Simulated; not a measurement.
C$_{3}$H$_{2}$O$_{2}$ (SMILES C#C.O=C=O), closed shell: a relaxation.

Input (in.yaml):

```yaml
crystal:
  periodic: [false, false, false]
  atoms:
    - {symbol: C, position_ang: [-0.553774, -0.201605, -1.376849]}
    - {symbol: C, position_ang: [0.558301, 0.300267, -1.352798]}
    - {symbol: H, position_ang: [-1.539103, -0.647929, -1.393712]}
    - {symbol: H, position_ang: [1.543568, 0.746117, -1.326368]}
    - {symbol: O, position_ang: [1.072837, 0.404285, 1.843084]}
    - {symbol: C, position_ang: [-0.003007, -0.065380, 1.810158]}
    - {symbol: O, position_ang: [-1.078922, -0.535755, 1.796485]}
basis:
  gaussian: {orbitals: def2-TZVP}
hamiltonian: {xc: pbe0, dispersion: d4}
relax: {f_tol: 0.005, max_steps: 200}
```

Launched with

```bash
dft run in.yaml --threads 4 --pin off --events-out ev --progress --plain --max-ram 9574MiB
```

Output of the program:

```
Functional definition: PBE0
  name "PBE0"
  cite "Adamo & Barone, J. Chem. Phys. 110, 6158 (1999) doi:10.1063/1.478522"
  cite "Perdew, Burke & Ernzerhof, Phys. Rev. Lett. 77, 3865 (1996) doi:10.1103/PhysRevLett.77.3865"
  parent pbe
  parameter a = 0.25
  parameter kappa = 0.804
  parameter beta = 0.06672455060314922
  exchange = (1 - a)*pbe_x(kappa = kappa, mu = beta*pi^2/3) + a*exact_x
  correlation = pbe_c(beta = beta)
930 factors; their error is unknown
mean field evaluation 1: about -7223.8674 eV, gradient 6.1e1 eV
mean field evaluation 2: about -7219.6134 eV, gradient 8.0e1 eV
mean field evaluation 4: about -7230.6336 eV, gradient 2.2e0 eV
mean field evaluation 8: about -7230.6654 eV, gradient 6.9e-2 eV
mean field evaluation 16: about -7230.6654 eV, gradient 4.7e-5 eV
mean field -7230.66536207 eV, -265.7220509349 hartree, gradient 4.7e-5 eV, S^2 0.000000; 0 other end points of the search recorded, 0 dependent functions left out
the calculation of the forces begins
reference -7230.66538832 eV, -265.7220518998 hartree; 18, 18 occupied and 149, 149 virtual orbitals, 930 factors
relax step   1: F+E_penalty+E_count = -7230.75322283 eV  Δ(F+E_penalty+E_count) = +0.000e0 eV  max|allowed force component| = 1.738e0 eV/Å  Δτ_max = 0.0000 Å  (28 SCF iters, accepted)
these checks for a lower state are left out or cut short: starts, cluster_reference, orbital_swaps, neighbouring_geometries, increment
930 factors; their error is unknown
mean field -7230.74108553 eV, -265.7248337209 hartree, gradient 1.1e-5 eV, S^2 0.000000; 0 other end points of the search recorded, 0 dependent functions left out
the calculation of the forces begins
reference -7230.74111199 eV, -265.7248346933 hartree; 18, 18 occupied and 149, 149 virtual orbitals, 930 factors
relax step   2: F+E_penalty+E_count = -7230.82402417 eV  Δ(F+E_penalty+E_count) = -7.080e-2 eV  max|allowed force component| = 1.985e-1 eV/Å  Δτ_max = 0.1127 Å  (32 SCF iters, accepted)
these checks for a lower state are left out or cut short: starts, cluster_reference, orbital_swaps, neighbouring_geometries, increment
930 factors; their error is unknown
mean field -7230.73830662 eV, -265.7247315977 hartree, gradient 1.2e-5 eV, S^2 0.000000; 0 other end points of the search recorded, 0 dependent functions left out
the calculation of the forces begins
reference -7230.73833281 eV, -265.7247325601 hartree; 18, 18 occupied and 149, 149 virtual orbitals, 930 factors
relax step   3: F+E_penalty+E_count = -7230.82583135 eV  Δ(F+E_penalty+E_count) = -1.807e-3 eV  max|allowed force component| = 9.188e-2 eV/Å  Δτ_max = 0.0948 Å  (33 SCF iters, accepted)
these checks for a lower state are left out or cut short: starts, cluster_reference, orbital_swaps, neighbouring_geometries, increment
930 factors; their error is unknown
mean field evaluation 32: about -7230.7188 eV, gradient 6.2e-4 eV
mean field -7230.74089194 eV, -265.7248266065 hartree, gradient 1.2e-5 eV, S^2 0.000000; 0 other end points of the search recorded, 0 dependent functions left out
the calculation of the forces begins
reference -7230.74091825 eV, -265.7248275735 hartree; 18, 18 occupied and 149, 149 virtual orbitals, 930 factors
relax step   4: F+E_penalty+E_count = -7230.82653702 eV  Δ(F+E_penalty+E_count) = -7.057e-4 eV  max|allowed force component| = 5.918e-3 eV/Å  Δτ_max = 0.0392 Å  (33 SCF iters, accepted)
these checks for a lower state are left out or cut short: starts, cluster_reference, orbital_swaps, neighbouring_geometries, increment
930 factors; their error is unknown
mean field -7230.74064176 eV, -265.7248174126 hartree, gradient 1.0e-5 eV, S^2 0.000000; 0 other end points of the search recorded, 0 dependent functions left out
the calculation of the forces begins
reference -7230.74066806 eV, -265.7248183790 hartree; 18, 18 occupied and 149, 149 virtual orbitals, 930 factors
relax step   5: F+E_penalty+E_count = -7230.82655980 eV  Δ(F+E_penalty+E_count) = -2.277e-5 eV  max|allowed force component| = 3.637e-3 eV/Å  Δτ_max = 0.0057 Å  (35 SCF iters, accepted)
930 factors; their error is unknown
mean field evaluation 64: about -7230.7406 eV, gradient 1.5e-3 eV
mean field -7230.74064176 eV, -265.7248174126 hartree, gradient 1.0e-5 eV, S^2 0.000000; 1 other end points of the search recorded, 0 dependent functions left out
the calculation of the forces begins
reference -7230.74066806 eV, -265.7248183790 hartree; 18, 18 occupied and 149, 149 virtual orbitals, 930 factors
Total energy: -7230.82658609 eV, -265.7279758087 hartree
Atom 0 at    -0.542161    -0.194305    -1.410072 Å, force     0.001850    -0.001802     0.001070 eV/Å
Atom 1 at     0.549815     0.296797    -1.389137 Å, force    -0.001836     0.001591     0.002362 eV/Å
Atom 2 at    -1.512930    -0.632082    -1.424524 Å, force    -0.000448     0.001050    -0.001296 eV/Å
Atom 3 at     1.520577     0.734211    -1.365838 Å, force     0.000415    -0.000861    -0.001787 eV/Å
Atom 4 at     1.052921     0.398605     1.886263 Å, force    -0.000463     0.000205    -0.001962 eV/Å
Atom 5 at    -0.005117    -0.067974     1.856819 Å, force    -0.000064    -0.000146     0.003637 eV/Å
Atom 6 at    -1.063206    -0.535252     1.846489 Å, force     0.000546    -0.000038    -0.002025 eV/Å
Dipole moment:     0.000095     0.001180    -0.032448 e Å
```

The run took about 9 s on 4 CPU threads of an Intel Xeon Platinum 8488C (shared host).
